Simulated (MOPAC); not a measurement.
Job for MOPAC: PM7 on AlCl, a point of a bond scan (R = 1.728 Å).

```
PM7 1SCF PRECISE CHARGE=0 THREADS=1
AlCl

Al    -0.00000000 1    -0.00000000 1    -1.22410432 1
Cl     0.00000000 1     0.00000000 1     0.50404296 1
```

Program output:

```
*******************************************************************************
 **                                                                           **
 **                              MOPAC v23.2.5                                **
 **                                                                           **
 *******************************************************************************
 ** MOPAC's Digital Object Identifier: https://doi.org/10.5281/zenodo.6511958 **
 **                                                                           **
 ** Please cite the open-source release paper for use of this MOPAC version:  **
 ** J. E. Moussa and J. J. P. Stewart (2026)                                  **
 ** MOPAC: An open-source semiempirical molecular orbital program             **
 ** J. Open Source Softw., 11(119), 8025, https://doi.org/10.21105/joss.08025 **
 *******************************************************************************

                              PM7 CALCULATION RESULTS

 *******************************************************************************
 *  PM7        - The PM7 Hamiltonian to be used
 *
 *
 *
 *                 CHARGE ON SYSTEM = 0
 *
 *
 *
 *  PRECISE    - TIGHTER CRITERIA TO BE USED
 *  1SCF       - DO 1 SCF AND THEN STOP
 *  THREADS=1  - MULTI-THREADING NOT USED
 *  T=         - A TIME OF 172800.0 SECONDS REQUESTED
 *  DUMP=N     - RESTART FILE WRITTEN EVERY 7200.0 SECONDS REQUESTED
 *******************************************************************************
PM7 1SCF PRECISE CHARGE=0 THREADS=1
 AlCl

   ATOM   CHEMICAL          X               Y               Z
  NUMBER   SYMBOL      (ANGSTROMS)     (ANGSTROMS)     (ANGSTROMS)

     1      Al         -0.00000000  *  -0.00000000  *  -1.22410432  *
     2      Cl          0.00000000  *   0.00000000  *   0.50404296  *



          CARTESIAN COORDINATES

    NO.       ATOM           X           Y           Z

     1        Al         -0.0000     -0.0000     -1.2241
     2        Cl          0.0000      0.0000      0.5040

 General Reference for PM7:
 "Optimization of Parameters for Semiempirical Methods VI: More Modifications to the
 NDDO Approximations and Re-optimization of Parameters", J. J. P. Stewart, J. Mol. Mod., 1:32, 19 (2013)
 https://link.springer.com/article/10.1007/s00894-012-1667-x

           Empirical Formula: Al Cl  =     2 atoms



      MOLECULAR POINT GROUP   :   C*v


      RHF CALCULATION, NO. OF DOUBLY OCCUPIED LEVELS = 5


 -------------------------------------------------------------------------------
 PM7 1SCF PRECISE CHARGE=0 THREADS=1
 AlCl



     1SCF WAS SPECIFIED, SO BFGS WAS NOT USED
     SCF FIELD WAS ACHIEVED


                              PM7 CALCULATION
                                                       MOPAC v23.2.5 Linux




          FINAL HEAT OF FORMATION =         38.61500 KCAL/MOL =     161.56516 KJ/MOL


          COSMO AREA              =         87.65 SQUARE ANGSTROMS
          COSMO VOLUME            =         74.40 CUBIC ANGSTROMS

          IONIZATION POTENTIAL    =          9.937566 EV
          HOMO LUMO ENERGIES (EV) =         -9.938  0.587
          NO. OF FILLED LEVELS    =          5
          MOLECULAR WEIGHT        =         62.4345         POINT GROUP:  C*v

          MOLECULAR DIMENSIONS (Angstroms)

            Atom       Atom       Distance
           Cl     2   Al     1     1.72815
           Cl     2   Al     1     0.00000
           Al     1   Cl     2     0.00000


          SCF CALCULATIONS        =          1





   ATOM   CHEMICAL          X               Y               Z
  NUMBER   SYMBOL      (ANGSTROMS)     (ANGSTROMS)     (ANGSTROMS)

     1      Al         -0.00000000  *  -0.00000000  *  -1.22410432  *
     2      Cl          0.00000000  *   0.00000000  *   0.50404296  *

                             CARTESIAN COORDINATES

   1   Al       -0.000000000    -0.000000000    -1.224104320
   2   Cl        0.000000000     0.000000000     0.504042960


           Empirical Formula: Al Cl  =     2 atoms



      MOLECULAR POINT GROUP   :   C*v


                  EIGENVALUES
 -25.76467 -13.78949 -13.20826 -13.20826  -9.93757   0.58660   0.58660   0.76906
  22.25930  22.25930  23.27524  23.27524  24.25035  68.89153  68.89153  69.65654
  69.65654  69.72661


              NET ATOMIC CHARGES AND DIPOLE CONTRIBUTIONS

  ATOM NO.   TYPE          CHARGE      No. of ELECS.   s-Pop       p-Pop       d-Pop
    1         Al          -0.102040        3.1020     1.96361     0.81697     0.32146
    2         Cl           0.102040        6.8980     1.93545     4.96149     0.00102
 DIPOLE           X         Y         Z       TOTAL
 POINT-CHG.     0.000     0.000     0.847     0.847
 HYBRID        -0.000    -0.000    -1.201     1.201
 SUM           -0.000    -0.000    -0.354     0.354


          ATOMIC ORBITAL ELECTRON POPULATIONS

     Atom    s        px        py        pz      x^2-y^2     xz        z^2       yz        xy
    1 Al   1.96361   0.19231   0.19231   0.43234   0.00000   0.10603   0.10940   0.10603   0.00000
    2 Cl   1.93545   1.70139   1.70139   1.55870   0.00000   0.00026   0.00049   0.00026   0.00000

 **********************
 *                    *
 * JOB ENDED NORMALLY *
 *                    *
 **********************




 == MOPAC DONE ==
```

The run finished.

Cost: very roughly 0.03 core-seconds.
